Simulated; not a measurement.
**SiH₂O: functionals against CCSD(T) at one geometry**

Aim: energy, forces and dipole at a structure displaced at random from a GFN2-xTB minimum, from CCSD(T) and from density functionals.

Program: an electronic-structure code, Gaussian basis. Level of theory: single points in def2-TZVPP. These are calculated values, not measurements.

Cores are frozen in the correlated methods. B3LYP uses VWN-RPA correlation.

### Step 1. Where the work starts

SMILES `O[SiH]`, 4 atoms, charge 0, spin multiplicity 1.

Atoms are counted from 1 here; the program's logs count them from 0.

Bond lengths: O1–Si2 1.738 Å, O1–H3 0.945 Å, Si2–H4 1.518 Å. Angles: Si2–O1–H3 117.7°, O1–Si2–H4 85.1°.

Geometry (Å):

```xyz
4
charge 0, multiplicity 1
O     0.0699   -0.7194    0.2279
Si    0.2996    0.9709   -0.1043
H     0.6856   -1.1411    0.8071
H    -0.9459    0.8388   -0.9622
```

### Step 2. CCSD(T)/def2-TZVPP

run/in.yaml reads:

```yaml
crystal:
  periodic: [false, false, false]
  atoms:
    - {symbol: O, position_ang: [0.069900, -0.719400, 0.227900]}
    - {symbol: Si, position_ang: [0.299600, 0.970900, -0.104300]}
    - {symbol: H, position_ang: [0.685600, -1.141100, 0.807100]}
    - {symbol: H, position_ang: [-0.945900, 0.838800, -0.962200]}
basis:
  gaussian: {orbitals: def2-TZVPP}
correlation: {method: ccsd_t}
output: {forces: true}
```

No record of the launch command was kept for these runs.

Output:

```text
Functional definition: HF
  name "HF"
  cite "Fock, Z. Phys. 61, 126 (1930) doi:10.1007/BF01340294"
  parent pbe
  exchange = exact_x
  correlation = 0
603 factors; integrals over basis functions are off by at most 9.0e-4 eV
mean field evaluation 1: about -9929.1855 eV, gradient 3.7e1 eV
mean field evaluation 2: about -9929.1875 eV, gradient 3.7e1 eV
mean field evaluation 4: about -9931.7583 eV, gradient 2.3e0 eV
mean field evaluation 8: about -9931.7832 eV, gradient 1.1e-1 eV
mean field evaluation 16: about -9930.4470 eV, gradient 2.9e1 eV
mean field -9931.78335901 eV, -364.9863064390 hartree, gradient 6.8e-7 eV, S^2 0.000000; 0 other end points of the search recorded, 0 dependent functions left out; unrestricted orbitals would lower it
6 core orbitals not correlated: weight in the atoms' cores, before any rotation towards them, 1.000 or more for the frozen orbitals, at most 0.000 for the correlated occupied ones
reference -9931.78335901 eV, -364.9863064390 hartree; 6, 6 occupied and 89, 89 virtual orbitals, 603 factors
second order -9.53021541 eV of doubles, -0.00000000 eV of singles
cycle   1  -9.67558711 eV  change   -1.5e-1 eV  update   8.9e-2
cycle   2  -9.97391696 eV  change   -3.0e-1 eV  update   3.2e-2
cycle   3  -10.07371100 eV  change   -1.0e-1 eV  update   2.0e-2
cycle   4  -10.06038172 eV  change    1.3e-2 eV  update   5.0e-3
cycle   5  -10.06021495 eV  change    1.7e-4 eV  update   2.3e-3
cycle   6  -10.06091718 eV  change   -7.0e-4 eV  update   7.1e-4
cycle   7  -10.06045733 eV  change    4.6e-4 eV  update   3.1e-4
cycle   8  -10.06046704 eV  change   -9.7e-6 eV  update   1.1e-4
cycle   9  -10.06050626 eV  change   -3.9e-5 eV  update   3.7e-5
cycle  10  -10.06049003 eV  change    1.6e-5 eV  update   1.4e-5
cycle  11  -10.06049739 eV  change   -7.4e-6 eV  update   5.6e-6
cycle  12  -10.06049849 eV  change   -1.1e-6 eV  update   1.8e-6
perturbative correction -0.37359375 eV, -0.0137293173 hartree
the calculation of the forces begins
Total energy: -9942.21745125 eV, -365.3697522563 hartree
Atom 0 at     0.069900    -0.719400     0.227900 Å, force    -0.161162     1.732250    -0.619927 eV/Å
Atom 1 at     0.299600     0.970900    -0.104300 Å, force    -0.563212    -2.125078     0.225907 eV/Å
Atom 2 at     0.685600    -1.141100     0.807100 Å, force     0.697652    -0.194542     0.556377 eV/Å
Atom 3 at    -0.945900     0.838800    -0.962200 Å, force     0.026722     0.587370    -0.162357 eV/Å
Dipole moment:     0.213865     0.017021     0.152317 e Å
```

It took 4.6 s on 4 threads, shared host; peak memory 0.5 GiB.

### Step 3. PBE0-D4/def2-TZVPP

Changes to run/in.yaml since step 2:

```diff
@@ -9,3 +9,3 @@
   gaussian: {orbitals: def2-TZVPP}
-correlation: {method: ccsd_t}
-output: {forces: true}
+hamiltonian: {xc: pbe0, dispersion: d4}
+output: {forces: true, orbitals: {seedname: orbitals}}
```

The log in run was not kept; the run's report gives a total energy of -9952.222535 eV.

It took 1 s on 4 threads, shared host; peak memory 0.13 GiB.

### Step 4. wB97M-V/def2-TZVPP

Changes to run/in.yaml since step 3:

```diff
@@ -9,3 +9,3 @@
   gaussian: {orbitals: def2-TZVPP}
-hamiltonian: {xc: pbe0, dispersion: d4}
-output: {forces: true, orbitals: {seedname: orbitals}}
+hamiltonian: {xc: {name: wB97M-V}}
+output: {forces: true}
```

The log in run was not kept; the run's report gives a total energy of -9956.689458 eV.

Wall time 1.5 s (4 threads, shared host); peak memory 0.18 GiB.

### Step 5. r2SCAN-D4/def2-TZVPP

Changes to run/in.yaml since step 4:

```diff
@@ -9,3 +9,3 @@
   gaussian: {orbitals: def2-TZVPP}
-hamiltonian: {xc: {name: wB97M-V}}
+hamiltonian: {xc: r2scan, dispersion: d4}
 output: {forces: true}
```

Output:

```text
Functional definition: r2SCAN
  name "r2SCAN"
  cite "Furness, Kaplan, Ning, Perdew & Sun, J. Phys. Chem. Lett. 11, 8208 (2020) doi:10.1021/acs.jpclett.0c02405"
  cite "Furness, Kaplan, Ning, Perdew & Sun, J. Phys. Chem. Lett. 11, 9248 (2020) doi:10.1021/acs.jpclett.0c03077"
  parent r2scan
  parameter k0 = 0.174
  parameter k1 = 0.065
  parameter a1 = 4.9479
  exchange = r2scan_x(k0 = k0, k1 = k1, a1 = a1)
  correlation = r2scan_c
557 factors; their error is unknown
mean field evaluation 1: about -9950.0472 eV, gradient 5.9e1 eV
mean field evaluation 2: about -9882.5807 eV, gradient 1.6e2 eV
mean field evaluation 4: about -9955.8057 eV, gradient 6.9e0 eV
mean field evaluation 8: about -9955.9396 eV, gradient 1.3e-1 eV
mean field evaluation 16: about -9955.9218 eV, gradient 2.8e-4 eV
mean field -9955.92181898 eV, -365.8733784814 hartree, gradient 2.5e-5 eV, S^2 0.000000; 0 other end points of the search recorded, 0 dependent functions left out
the calculation of the forces begins
reference -9955.92182782 eV, -365.8733788064 hartree; 12, 12 occupied and 89, 89 virtual orbitals, 557 factors
Total energy: -9955.93099218 eV, -365.8737155903 hartree
Atom 0 at     0.069900    -0.719400     0.227900 Å, force    -0.212041     1.777677    -0.670089 eV/Å
Atom 1 at     0.299600     0.970900    -0.104300 Å, force    -0.429059    -2.064385     0.304499 eV/Å
Atom 2 at     0.685600    -1.141100     0.807100 Å, force     0.729809    -0.248728     0.595915 eV/Å
Atom 3 at    -0.945900     0.838800    -0.962200 Å, force    -0.088710     0.535436    -0.230325 eV/Å
Dipole moment:     0.195970    -0.027105     0.152371 e Å
```

It took 0.95 s on 4 threads, shared host; peak memory 0.14 GiB.

### Step 6. PBE-D4/def2-TZVPP

Changes to run/in.yaml since step 5:

```diff
@@ -9,3 +9,3 @@
   gaussian: {orbitals: def2-TZVPP}
-hamiltonian: {xc: r2scan, dispersion: d4}
+hamiltonian: {xc: pbe, dispersion: d4}
 output: {forces: true}
```

Output:

```text
Functional definition: PBE
  name "PBE"
  cite "Perdew, Burke & Ernzerhof, Phys. Rev. Lett. 77, 3865 (1996) doi:10.1103/PhysRevLett.77.3865"
[... 1 set-up line as earlier in the session ...]
  parameter kappa = 0.804
  parameter beta = 0.06672455060314922
  exchange = pbe_x(kappa = kappa, mu = beta*pi^2/3)
  correlation = pbe_c(beta = beta)
557 factors; their error is unknown
mean field evaluation 1: about -9944.6104 eV, gradient 6.4e1 eV
mean field evaluation 2: about -9853.2232 eV, gradient 1.8e2 eV
mean field evaluation 4: about -9951.2531 eV, gradient 1.1e1 eV
mean field evaluation 8: about -9951.5924 eV, gradient 5.8e-2 eV
mean field evaluation 16: about -9951.5768 eV, gradient 7.4e-6 eV
mean field -9951.57677049 eV, -365.7137008947 hartree, gradient 7.4e-6 eV, S^2 0.000000; 0 other end points of the search recorded, 0 dependent functions left out
the calculation of the forces begins
reference -9951.57680101 eV, -365.7137020160 hartree; 12, 12 occupied and 89, 89 virtual orbitals, 557 factors
Total energy: -9951.61952588 eV, -365.7152721260 hartree
Atom 0 at     0.069900    -0.719400     0.227900 Å, force    -0.591355     1.541749    -0.879524 eV/Å
Atom 1 at     0.299600     0.970900    -0.104300 Å, force    -0.178343    -1.566916     0.338501 eV/Å
Atom 2 at     0.685600    -1.141100     0.807100 Å, force     1.017447    -0.448096     0.867432 eV/Å
Atom 3 at    -0.945900     0.838800    -0.962200 Å, force    -0.247749     0.473263    -0.326409 eV/Å
Dipole moment:     0.196788    -0.029741     0.153688 e Å
```

Run time: 0.45 s. Hardware: 4 threads, shared host; peak memory 0.12 GiB.

### Step 7. B3LYP-D4/def2-TZVPP

Changes to run/in.yaml since step 6:

```diff
@@ -9,3 +9,3 @@
   gaussian: {orbitals: def2-TZVPP}
-hamiltonian: {xc: pbe, dispersion: d4}
+hamiltonian: {xc: {name: B3LYP}, dispersion: d4}
 output: {forces: true}
```

The log in run was not kept; the run's report gives a total energy of -9958.572374 eV.

Wall time 0.5 s (4 threads, shared host); peak memory 0.13 GiB.

### Step 8. revPBE-D4/def2-TZVPP

Changes to run/in.yaml since step 7:

```diff
@@ -9,3 +9,3 @@
   gaussian: {orbitals: def2-TZVPP}
-hamiltonian: {xc: {name: B3LYP}, dispersion: d4}
+hamiltonian: {xc: {name: revPBE}, dispersion: d4}
 output: {forces: true}
```

The log in run was not kept; the run's report gives a total energy of -9955.715618 eV.

Run time: 0.45 s. Hardware: 4 threads, shared host; peak memory 0.13 GiB.

### Step 9. Side by side

```tsv
method	RMS force component (eV/Å)	RMS error against CCSD(T) (eV/Å)	angle to CCSD(T) forces (°)	dipole (D)
CCSD(T)	0.890	reference	reference	1.26
PBE0-D4	0.907	0.075	4.6	1.21
wB97M-V	0.899	0.041	2.5	1.35
r2SCAN-D4	0.889	0.071	4.6	1.20
PBE-D4	0.841	0.308	20.3	1.21
B3LYP-D4	0.859	0.060	3.4	1.29
revPBE-D4	0.797	0.346	22.8	1.20
```

Energy less the free neutral atoms in their ground states at the same level (atoms from separate runs):

Differences are taken before rounding.

```tsv
method	rung	energy less atoms (kJ/mol)	from CCSD(T) (kJ/mol)
PBE-D4	GGA	-1269.4	-46.7
revPBE-D4	GGA	-1236.5	-13.8
r2SCAN-D4	meta-GGA	-1244.4	-21.8
PBE0-D4	hybrid	-1226.8	-4.2
B3LYP-D4	hybrid	-1255.3	-32.6
wB97M-V	range-separated hybrid	-1269.9	-47.3
Hartree-Fock	wavefunction	-840.7	+381.9
MP2	wavefunction	-1241.2	-18.5
CCSD	wavefunction	-1200.6	+22.0
CCSD(T)	wavefunction	-1222.7	0
```

What each level took, beside its miss in the forces (shared host):

```tsv
method	time	RMS force error (eV/Å)
CCSD(T)	4.6 s	0
PBE0-D4	1 s	0.075
wB97M-V	1.5 s	0.041
r2SCAN-D4	0.95 s	0.071
PBE-D4	0.45 s	0.308
B3LYP-D4	0.5 s	0.060
revPBE-D4	0.45 s	0.346
```

### Step 10. Outcome

| quantity | value |
| --- | --- |
| energy less free atoms, CCSD(T)/def2-TZVPP | -1222.7 kJ/mol |
| RMS force component | 0.797 to 0.907 eV/Å over the methods |
| RMS force error | PBE0-D4 0.075, wB97M-V 0.041, r2SCAN-D4 0.071, PBE-D4 0.308, B3LYP-D4 0.060, revPBE-D4 0.346 eV/Å |
| HOMO and LUMO, PBE0-D4 | -6.74 and -2.23 eV |
| T1 diagnostic | 0.018 |

In words: Against CCSD(T) the functionals' energies less atoms differ by -47.3 to -4.2 kJ/mol, PBE-D4 by -46.7 kJ/mol. CCSD(T) in triple zeta still lacks some correlation energy of the bonds, so part of these gaps is its own basis error and they don't rank the functionals. The forces of wB97M-V come nearest to CCSD(T), those of revPBE-D4 are farthest. Frozen-core CCSD(T) forces in triple zeta carry basis errors of their own, and this is one geometry, so small gaps rank nothing. The restricted Hartree–Fock reference is unstable towards an unrestricted one at one or more of these structures.
